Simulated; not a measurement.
With LDA in a plane-wave PAW code, SnSe in the orthorhombic phase (Pnma; Se on 4c, Sn on 4c) relaxes to a = 11.334 Å, b = 4.118 Å, c = 4.312 Å. Its formation energy from the elements is -0.43 eV/atom, with no fitted shifts.

The Kohn–Sham gap is 0.33 eV (indirect). Electrons at the band edge weigh 0.049, 0.13, 0.49 mₑ (principal values). The hole mass is 0.11, 0.23, 0.50 mₑ (principal values).

The bulk modulus is 39.7 GPa. The elastic constants imply a Debye temperature near 216 K. Without the LO–TO term the highest mode at Γ lies at 181 cm⁻¹.

Measured, for comparison: gap (eV) 0.91 [compiled measured gap; temperature not stated; as given in Manish Kothakonda, Aaron D. Kaplan, Eric B. Isaacs et al., ACS Materials Au (2022), arXiv:2208.02841] against 0.33 (no spin–orbit coupling). The calculation is for a static lattice.

Symmetry was held in the LDA relaxation. A crystal of weakly bound layers computed without a dispersion correction: the cell and the soft elastic constants depend strongly on that. The references are the lowest solids computed at this level, not always the standard phases. Spin–orbit coupling is left out wherever it is not named.

Potentials: the later of the program's two PAW sets.
